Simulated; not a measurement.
## Computed properties of SiC

SiC:
```xyz
4
Lattice="3.0564 0.0000 0.0000 -1.5282 2.6469 0.0000 0.0000 0.0000 5.0158" Properties=species:S:1:pos:R:3 pbc="T T T"
Si     1.5282     0.8823     0.0026
Si     0.0000     1.7646     2.5105
C      1.5282     0.8823     3.1333
C      0.0000     1.7646     0.6254
```

Space group P6_3mc (No. 186), wurtzite; conventional cell a = 3.0564 Å, b = 3.0564 Å, c = 5.0158 Å, α = 90.00°, β = 90.00°, γ = 120.00°.

Method: DFT-LDA with PAW potentials. Geometry: relaxed at this level of theory. Other levels are named where they apply.

**Cell and energy**

```yaml
volume_per_atom: 10.14 Å³
density: 3.28 g/cm³
Formation energy from the elements (no fitted shifts): -278 meV/atom
```

**Electronic structure**

```yaml
band_gap: 2.13 eV (indirect)
valence_band_maximum: at Γ
conduction_band_minimum: at K (2 equivalent valleys)
smallest_direct_gap_on_the_standard_path: 3.92 eV
electron_effective_mass: 0.26, 0.43, 0.43 mₑ (principal values)
Weight of the conduction-edge state by species (Voronoi cells): Si 60 %, C 40 %
Hole effective mass, band 1 of 2 at the edge: 2.6 along x, 1.6 along z (mₑ)
Hole effective mass, band 2 of 2 at the edge: 0.33 along x, 1.6 along z (mₑ)
Weight of the valence-edge state by species (Voronoi cells): C 81 %, Si 19 %
```

**Mechanics**

```yaml
Bulk modulus (Birch–Murnaghan fit): 2300 kbar
Pressure derivative B′: 3.9
Elastic constants (relaxed ions, GPa): C11 = 521, C12 = 115, C13 = 59.4, C33 = 564, C44 = 155
mechanical_stability: stable (all eigenvalues of C positive)
hill_bulk_and_shear_moduli: 230 and 191 GPa
Young's modulus: 449 GPa
Poisson's ratio: 0.18
debye_temperature_from_the_elastic_constants: 1150 K
Piezoelectric stress constants (proper, relaxed ions, C/m²): e15 = e24 = 0.09, e31 = e32 = 0.23, e33 = -0.51
```

**Dielectric response**

```yaml
Electronic dielectric constant ε∞ (DFPT): 6.89 (xx = yy), 7.24 (zz)
Static dielectric constant ε0 (ions relaxed, cell fixed): 10.2 (xx = yy), 11.3 (zz)
Born charges (a third of the trace): Si +2.76, C -2.76 e
Largest static χ(2) component: 12 pm/V
```

**Phonons**

```yaml
Highest zone-centre frequency (without LO–TO term): 841 cm⁻¹
zone_centre_stability: no imaginary mode at Γ
dynamical_stability_on_the_path: stable (no imaginary branch)
zero_point_energy: 111.0 meV/atom
Vibrational entropy at 300 K: 8.5 J/(K·mol of atoms)
```

Measured values beside these (the calculation is for a static lattice, so differences also hold thermal and zero-point effects unless the basis says static lattice):

| quantity | measured | LDA | basis and source |
|---|---|---|---|
| gap (eV) | 3.33 | 2.13 | temperature not stated; as given in Daiki Deguchi, Kazunori Sato, Hiori Kino et al., Japanese Journal of Applied Physics (2016), arXiv:1512.06930 |
| a (Å) | 3.076 | 3.056 | room temperature; as given in Beate Paulus, Fa-Jian Shi, Hermann Stoll, Journal of Physics Condensed Matter (1997), arXiv:cond-mat/9701136 |
| c (Å) | 5.048 | 5.016 | room temperature; as given in Beate Paulus, Fa-Jian Shi, Hermann Stoll, Journal of Physics Condensed Matter (1997), arXiv:cond-mat/9701136 |

The cell was relaxed with LDA under the symmetry of its start. The references are the lowest solids computed at this level, not always the standard phases.

Potentials: the later of the program's two PAW sets.
